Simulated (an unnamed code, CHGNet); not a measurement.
Elastic constant C11 of zinc-blende AlSb: levels of theory against measurement

Reference value: 87.7 GPa (measured, temperature not stated, not corrected to a static lattice; as tabulated in Oses et al. (2018), arXiv:1811.08464).

### Question
What do CHGNet 0.3.0, LDA, PBE, PBEsol+SOC, PBE-D3(BJ), r²SCAN, B3LYP (VWN-RPA form), r²SCAN0, Hartree–Fock give, and how far is each from the reference?

### Answer

| level (code) | value (GPa) | cell (Å³/atom) | difference (%) |
|---|---|---|---|
| CHGNet 0.3.0 | 64.1 | 29.91 | -27 |
| LDA (unnamed code) | 84.3 | 28.47 | -3.9 |
| PBE (unnamed code) | 76.6 | 30.15 | -12.7 |
| PBEsol+SOC (unnamed code) | 80.3 | 29.18 | -8.4 |
| PBE-D3(BJ) (unnamed code) | 81.2 | 29.06 | -7.4 |
| r²SCAN (unnamed code) | 86.1 | 29.46 | -1.8 |
| B3LYP (VWN-RPA form) (unnamed code) | 82.2 | 30.36 | -6.3 |
| r²SCAN0 (unnamed code) | 93.1 | 28.98 | +6.2 |
| Hartree–Fock (unnamed code) | 101 | 30.44 | +15.2 |

The reference's temperature isn't stated, so close values are not ranked against it. Off by more than 25 %, or 35 % on the side where a correction would as a rule narrow the miss (bounds picked here): CHGNet 0.3.0 (-27 %).

The reference isn't brought to a static lattice, while the calculations are for one, so the differences are not the levels' errors alone. A static lattice is as a rule stiffer than a warm one, by over a tenth in soft solids.  PBE-D3(BJ): the dispersion coefficients are held fixed in the derivatives. Each level is taken at its own relaxed cell. Cutoffs and k meshes differ between the levels. The unnamed code's density-functional and Hartree–Fock values are scalar-relativistic unless marked +SOC, with PAW data made under PBE.

Machine-learned potentials (CHGNet 0.3.0) are trained on DFT data: a solid inside that data is no test of them.

Differences are worked out from the printed values.

The unnamed code is an electronic-structure program.
